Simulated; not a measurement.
# Al2H (doublet): one geometry, many settings at scale of all distances = 1.288, part 2 of 2

Gaussian basis; the settings change from run to run.

## 6. BCCD on UHF/def2-mTZVP

Input file in.yaml:

```yaml
crystal:
  periodic: [false, false, false]
  atoms:
    - {symbol: Al, position_ang: [0.000000, 0.000000, 0.454109]}
    - {symbol: Al, position_ang: [0.000000, 0.000000, -2.993787]}
    - {symbol: H, position_ang: [0.000000, 0.000000, 2.539678]}
basis:
  gaussian: {orbitals: def2-mTZVP}
magnetization: {spin_polarized: true, initial_magnetization: 1}
correlation: {method: bccd, electrons: outside_noble_gas}
scf: {lower_state_search: full}
output: {forces: true}
```

Run with:

```bash
$ dft run in.yaml --threads 1 --pin off --events-out ev --progress --plain --max-ram 2393MiB
```

The log of the run:

```text
Functional definition: HF
  name "HF"
  cite "Fock, Z. Phys. 61, 126 (1930) doi:10.1007/BF01340294"
  parent pbe
  exchange = exact_x
  correlation = 0
421 factors; integrals over basis functions are off by at most 6.4e-4 eV
mean field evaluation 1: about -13177.3360 eV, gradient 6.5e0 eV
mean field evaluation 2: about -13177.3742 eV, gradient 6.5e0 eV
mean field evaluation 4: about -13178.4119 eV, gradient 1.2e0 eV
mean field evaluation 8: about -13178.5971 eV, gradient 1.6e-1 eV
mean field evaluation 16: about -13177.3359 eV, gradient 6.5e0 eV
mean field evaluation 32: about -13178.5985 eV, gradient 1.1e-2 eV
mean field evaluation 64: about -13178.0666 eV, gradient 4.3e-1 eV
mean field evaluation 96: about -13178.4809 eV, gradient 6.5e-1 eV
mean field evaluation 128: about -13178.5946 eV, gradient 2.0e-1 eV
mean field evaluation 160: about -13177.9157 eV, gradient 6.9e-1 eV
mean field evaluation 192: about -13178.0402 eV, gradient 3.4e0 eV
mean field evaluation 224: about -13178.5937 eV, gradient 3.9e-1 eV
mean field evaluation 256: about -13178.1561 eV, gradient 2.3e0 eV
mean field evaluation 288: about -13177.9136 eV, gradient 4.3e-1 eV
mean field evaluation 320: about -13177.8745 eV, gradient 7.2e-1 eV
mean field evaluation 352: about -13177.9918 eV, gradient 3.3e-1 eV
mean field evaluation 384: about -13174.6882 eV, gradient 4.6e0 eV
mean field evaluation 416: about -13176.9798 eV, gradient 6.9e-2 eV
mean field evaluation 448: about -13176.2603 eV, gradient 3.3e0 eV
mean field evaluation 480: about -13176.7159 eV, gradient 5.2e-4 eV
mean field evaluation 512: about -13176.6112 eV, gradient 3.2e-3 eV
mean field evaluation 544: about -13175.8588 eV, gradient 3.9e0 eV
mean field evaluation 576: about -13176.9803 eV, gradient 2.9e-3 eV
mean field evaluation 608: about -13175.0889 eV, gradient 4.7e0 eV
mean field evaluation 640: about -13175.5319 eV, gradient 5.5e0 eV
mean field evaluation 672: about -13178.5985 eV, gradient 6.3e-3 eV
mean field evaluation 704: about -13176.7159 eV, gradient 7.8e-4 eV
mean field -13178.59853635 eV, -484.3045634360 hartree, gradient 3.4e-6 eV, S^2 0.756613; 26 other end points of the search recorded, 0 dependent functions left out
determinant -13178.59853635 eV, -484.3045634360 hartree, with singles and doubles -13181.46744184 eV, -484.4099937679 hartree
determinant -13178.01186908 eV, -484.2830038116 hartree, with singles and doubles -13180.89614085 eV, -484.3889988440 hartree
determinant -13177.20886280 eV, -484.2534938751 hartree, with singles and doubles -13179.56953480 eV, -484.3402469707 hartree
determinant -13177.10646847 eV, -484.2497309526 hartree, with singles and doubles -13179.45458745 eV, -484.3360227335 hartree
determinant -13177.03557025 eV, -484.2471254912 hartree, with singles and doubles -13179.39670601 eV, -484.3338956299 hartree
determinant -13176.98026246 eV, -484.2450929675 hartree, with singles and doubles -13179.37775656 eV, -484.3331992505 hartree
determinant -13176.93306058 eV, -484.2433583302 hartree, with singles and doubles -13179.26256952 eV, -484.3289662049 hartree
determinant -13176.71590503 eV, -484.2353780109 hartree, with singles and doubles -13179.01307561 eV, -484.3197974728 hartree
determinant -13176.61123997 eV, -484.2315316411 hartree, with singles and doubles -13179.07985631 eV, -484.3222516182 hartree
determinant -13175.92501281 eV, -484.2063132579 hartree, with singles and doubles -13179.30963544 eV, -484.3306958453 hartree
determinant -13175.14240199 eV, -484.1775528407 hartree, with singles and doubles -13179.16670374 eV, -484.3254432024 hartree
10 core orbitals not correlated: weight in the atoms' cores, before any rotation towards them, 1.000 or more for the frozen orbitals, at most 0.000 for the correlated occupied ones
reference -13178.59853635 eV, -484.3045634360 hartree; 4, 3 occupied and 33, 34 virtual orbitals, 421 factors
second order -1.94490965 eV of doubles, -0.00000000 eV of singles
cycle   1  -2.86763389 eV  change    1.3e-3 eV  update   1.3e-2
cycle   2  -2.86176678 eV  change    5.9e-3 eV  update   5.2e-3
cycle   3  -2.85661742 eV  change    5.1e-3 eV  update   3.8e-3
cycle   4  -2.85538164 eV  change    1.2e-3 eV  update   2.4e-3
cycle   5  -2.85595246 eV  change   -5.7e-4 eV  update   1.4e-3
cycle   6  -2.85646994 eV  change   -5.2e-4 eV  update   5.4e-4
cycle   7  -2.85660499 eV  change   -1.4e-4 eV  update   1.8e-4
cycle   8  -2.85663729 eV  change   -3.2e-5 eV  update   6.5e-5
cycle   9  -2.85664667 eV  change   -9.4e-6 eV  update   2.5e-5
cycle  10  -2.85664171 eV  change    5.0e-6 eV  update   1.2e-5
cycle  11  -2.85664001 eV  change    1.7e-6 eV  update   6.5e-6
cycle  12  -2.85663918 eV  change    8.3e-7 eV  update   3.3e-6
cycle  13  -2.85663935 eV  change   -1.7e-7 eV  update   1.8e-6
cycle  14  -2.85663971 eV  change   -3.6e-7 eV  update   1.0e-6
cycle  15  -2.85663970 eV  change    8.0e-9 eV  update   5.5e-7
cycle  16  -2.85663971 eV  change   -8.3e-9 eV  update   2.8e-7
cycle  17  -2.85663981 eV  change   -1.0e-7 eV  update   1.4e-7
the calculation of the forces begins
Total energy: -13181.45517616 eV, -484.4095430126 hartree
Atom 0 at     0.000000     0.000000     0.454109 Å, force    -0.000000    -0.000000     1.567447 eV/Å
Atom 1 at     0.000000     0.000000    -2.993787 Å, force     0.000000     0.000000     0.287849 eV/Å
Atom 2 at     0.000000     0.000000     2.539678 Å, force    -0.000000     0.000000    -1.855296 eV/Å
Dipole moment:     0.000000     0.000000    -0.275995 e Å
```

Run time: 13 s. Hardware: 1 thread of Intel Xeon Platinum 8488C, shared host.

From the report: ⟨S²⟩ of the determinant 0.757 (pure doublet: 0.75); correlation -2.8566 eV; largest double amplitude 0.08.

## 7. The runs in one table

 † marks a result that the program doubts.

```csv
level,correlated,functions,energy (eV),time
"MRCISD+Q(relaxed)(1,3)/STO-3G (beside a point charge) †",outside noble gas,19,-13017.7823,0.45 s
CISD/6-31G,all,28,-13179.8811,16 s
CCSDT on UHF/STO-3G,valence,19,-13017.3671,3.3 s
CCSD/def2-SVP (on PBE orbitals) †,outside noble gas,41,-13177.2490,15 s
BCCD on UHF/def2-mTZVP,outside noble gas,47,-13181.4552,13 s
```

## 8. Results

The summary covers parts 1 to 2.

| quantity | value |
| --- | --- |
| runs | 5 |
| quickest | MRCISD+Q(relaxed)(1,3)/STO-3G (beside a point charge) †, 0.45 s |
| slowest | CISD/6-31G, 16 s |

What this shows: Total energies in different bases, with other cores or another treatment of relativity can't be set against each other. CISD/6-31G took 36 times as long as MRCISD+Q(relaxed)(1,3)/STO-3G (beside a point charge) †; the jobs differ in more than the method.
